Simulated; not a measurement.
# SiP₂H (doublet): inputs that go wrong

3 inputs are run for SiP₂H (doublet) as typed; the log has to tell whether the result can be used and what must change.

Program: an electronic-structure code, Gaussian basis. Level of theory: the settings change from run to run. These are calculated values, not measurements.

## 1. What is computed

The geometry is a PBE0/def2-TZVP stationary point (not a proven minimum).

4 atoms, charge 0, spin multiplicity 2.

Atoms are counted from 1 here; the program's logs count them from 0.

Bond lengths: P1–Si2 2.099 Å, P1–H4 1.429 Å, Si2–P3 2.012 Å. Angles: Si2–P1–H4 87.3°, P1–Si2–P3 175.6°.

## 2. Input 1

Input file in.yaml:

```yaml
crystal:
  periodic: [false, false, false]
  atoms:
    - {symbol: P, position_ang: [-0.000006, -0.410564, 1.546288]}
    - {symbol: Si, position_ang: [0.000029, -0.286152, -0.549294]}
    - {symbol: P, position_ang: [-0.000008, -0.321661, -2.561269]}
    - {symbol: H, position_ang: [-0.000015, 1.018377, 1.564274]}
basis:
  gaussian: {orbitals: STO-3G, point_charges: [{charge: -1.00, position_ang: [3.056, 0.809, -0.676]}]}
magnetization: {spin_polarized: false, initial_magnetization: 1}
correlation: {method: ccsd_t, frozen_orbitals: {P: 9}}
accuracy: high
output: {forces: true}
```

Command:

```
$ dft run in.yaml --threads 1 --pin off --events-out ev --progress --plain --max-ram 2393MiB
```

The program printed:

```text
Functional definition: HF
  name "HF"
  cite "Fock, Z. Phys. 61, 126 (1930) doi:10.1007/BF01340294"
  parent pbe
  exchange = exact_x
  correlation = 0
Error: "frozen_orbitals" has no count for Si
```

Run time: 0.09 s. Hardware: 1 thread of Intel Xeon at 2.50GHz, shared host.

Diagnosis: The run was refused. The frozen-orbital counts are incomplete or too large. To mend it, leave frozen_orbitals out, or give each element a count that its core has.

## 3. Input 2

Input file in.yaml:

```yaml
crystal:
  periodic: [false, false, false]
  atoms:
    - {symbol: P, position_ang: [-0.000006, -0.410564, 1.546288]}
    - {symbol: Si, position_ang: [0.000029, -0.286152, -0.549294]}
    - {symbol: P, position_ang: [-0.000008, -0.321661, -2.561269]}
    - {symbol: H, position_ang: [-0.000015, 1.018377, 1.564274]}
basis:
  gaussian: {orbitals: STO-3G}
magnetization: {spin_polarized: false, initial_magnetization: 1}
correlation: {active_space: {ras: {orbitals: [7, 1, 5], electrons: 16, max_holes: 2, max_particles: 2}, fixed_orbitals: true}}
output: {forces: true}
```

Launched as before.

The program printed:

```text
Functional definition: HF
  name "HF"
  cite "Fock, Z. Phys. 61, 126 (1930) doi:10.1007/BF01340294"
  parent pbe
  exchange = exact_x
  correlation = 0
298 factors; integrals over basis functions are off by at most 2.0e-5 eV
mean field evaluation 1: about -26116.1621 eV, gradient 2.3e1 eV
mean field evaluation 2: about -26116.1829 eV, gradient 2.3e1 eV
mean field evaluation 4: about -26118.5246 eV, gradient 3.2e0 eV
mean field evaluation 8: about -26118.6065 eV, gradient 1.8e-1 eV
mean field evaluation 16: about -26118.7508 eV, gradient 2.1e-2 eV
mean field evaluation 32: about -26118.8443 eV, gradient 2.2e-2 eV
mean field evaluation 64: about -26118.6683 eV, gradient 1.7e0 eV
mean field -26118.84433312 eV, -959.8498252536 hartree, gradient 1.3e-6 eV, S^2 0.750000; 10 other end points of the search recorded, 0 dependent functions left out
reference -26118.84433312 eV, -959.8498252536 hartree; 23, 22 occupied and 5, 6 virtual orbitals, 298 factors
Error: 16 electrons in 13 orbitals form no window around the highest filled level of the reference
```

It took 3.1 s on 1 thread of Intel Xeon at 2.50GHz, shared host.

Diagnosis: The run stopped with an error. The electron count of the restricted space is wrong. Fix: count the correlated electrons again.

## 4. Input 3

Input file in.yaml:

```yaml
crystal:
  periodic: [false, false, false]
  atoms:
    - {symbol: P, position_ang: [-0.000011, -0.775843, 2.922020]}
    - {symbol: Si, position_ang: [0.000055, -0.540741, -1.038001]}
    - {symbol: P, position_ang: [-0.000015, -0.607843, -4.840030]}
    - {symbol: H, position_ang: [-0.000028, 1.924427, 2.956009]}
basis:
  gaussian: {orbitals: cc-pVDZ}
magnetization: {spin_polarized: true, initial_magnetization: 1}
correlation: {method: ccsd_t, electrons: valence}
accuracy: high
scf: {lower_state_search: light}
```

Launched as before.

The program printed:

```text
Functional definition: HF
  name "HF"
  cite "Fock, Z. Phys. 61, 126 (1930) doi:10.1007/BF01340294"
  parent pbe
  exchange = exact_x
  correlation = 0
1123 factors; integrals over basis functions are off by at most 3.7e-9 eV
mean field evaluation 1: about -26396.0318 eV, gradient 2.4e1 eV
mean field evaluation 2: about -26396.0578 eV, gradient 2.4e1 eV
mean field evaluation 4: about -26404.1626 eV, gradient 1.3e1 eV
mean field evaluation 8: about -26407.7741 eV, gradient 3.0e0 eV
mean field evaluation 16: about -26415.1098 eV, gradient 3.2e-1 eV
mean field evaluation 32: about -26415.1714 eV, gradient 6.0e-3 eV
mean field evaluation 64: about -26415.6900 eV, gradient 5.2e-4 eV
mean field evaluation 96: about -26407.5171 eV, gradient 2.0e-4 eV
mean field evaluation 128: about -26415.1715 eV, gradient 7.0e-2 eV
mean field evaluation 160: about -26416.0068 eV, gradient 5.0e-2 eV
mean field evaluation 192: about -26415.9079 eV, gradient 2.6e-2 eV
mean field evaluation 224: about -26415.3349 eV, gradient 9.5e-4 eV
mean field evaluation 256: about -26413.5077 eV, gradient 1.2e0 eV
mean field evaluation 288: about -26415.0461 eV, gradient 9.6e-2 eV
mean field evaluation 320: about -26415.1657 eV, gradient 1.9e-1 eV
mean field evaluation 352: about -26412.2018 eV, gradient 1.1e1 eV
mean field evaluation 384: about -26415.8365 eV, gradient 1.5e0 eV
mean field evaluation 416: about -26415.6900 eV, gradient 1.7e-3 eV
mean field evaluation 448: about -26415.3343 eV, gradient 5.3e-2 eV
mean field evaluation 480: about -26415.1961 eV, gradient 9.3e-3 eV
mean field evaluation 512: about -26415.1767 eV, gradient 2.4e-3 eV
mean field evaluation 544: about -26414.9645 eV, gradient 3.1e0 eV
Error: SIGTERM received: run cancelled behind 563 evaluations of the mean field
```

Wall time 79 s (1 thread of Intel Xeon at 2.50GHz, shared host).

Diagnosis: The run was cut at its time limit. The coordinates are scaled by the bohr-ångström factor. The shortest distance is 2.70 Å, against 1.43 Å in the geometry of step 1. To mend it, restore the coordinates in ångström.

## 5. Summary

| input | level | ended | cause | time |
| --- | --- | --- | --- | --- |
| 1 | CCSD(T) on ROHF/STO-3G | refused | the frozen-orbital counts are incomplete or too large | 0.09 s |
| 2 | CISD/STO-3G | stopped by an error | the electron count of the restricted space is wrong | 3.1 s |
| 3 | CCSD(T) on UHF/cc-pVDZ | cut at its time limit | the coordinates are scaled by the bohr-ångström factor | 79 s |

1 refused, 1 stopped by an error, 1 cut at its time limit.
